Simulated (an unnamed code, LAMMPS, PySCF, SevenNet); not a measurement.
## How well does each level of theory give the lattice parameter a of rock-salt MgO?

Reference value: 4.189 Å (measured, static lattice: zero-point anharmonic expansion removed; as tabulated in Mejia-Rodriguez and Trickey (2018), arXiv:1807.09216).

| level (code) | value (Å) | error (%) |
|---|---|---|
| ionic model matsui1994 (rigid ions, LAMMPS) | 4.129 | -1.43 |
| SevenNet-l3i5 | 4.255 | +1.58 |
| PBE (unnamed code) | 4.254 | +1.55 |
| PBE-D4 (unnamed code) | 4.226 | +0.88 |
| r²SCAN+rVV10 (unnamed code) | 4.195 | +0.14 |
| PBE0 (unnamed code) | 4.202 | +0.31 |
| Hartree–Fock (PySCF) | 4.182 ± 0.02 | -0.17 |
| MP2 (PySCF) | 4.247 ± 0.02 | +1.38 |
| CCSD (PySCF) | 4.226 ± 0.02 | +0.88 |

Leaving aside ionic model matsui1994 (such potentials are often fitted to it): Once the reference is moved by up to 0.12 % (a margin picked here for doubts on the reference and the settings) and values within 0.10 % count as equal, the nearest can be r²SCAN+rVV10 (+0.14 %) or Hartree–Fock (-0.17 %). By the same margin the farthest can be SevenNet-l3i5 (+1.58 %) or PBE (+1.55 %), and, given its ± bar, also MP2 (+1.38 %). Within 0.5 % by the printed values (the bar of Hartree–Fock reaches outside this range, and that of CCSD into it): r²SCAN+rVV10, PBE0, Hartree–Fock.

A ± on a computed value is a rough bar: the spread of its extrapolation, a floor set from checks against published values, or a statistical error. MP2 and CCSD leave the 2s and 2p shells of Mg uncorrelated here, and the error from that is not in their bars. Cutoffs and k meshes differ between the levels. The unnamed code's density-functional and Hartree–Fock values are scalar-relativistic unless marked +SOC, with PAW data made under PBE.

Empirical potentials (ionic model matsui1994) are fitted to chosen data: where that held the value shown, agreement is built in, and what lay outside the fit can be far off. Machine-learned potentials (SevenNet-l3i5) are trained on DFT data: a solid inside that data is no test of them.

Differences are worked out from the printed values.

The unnamed code is a first-principles code.
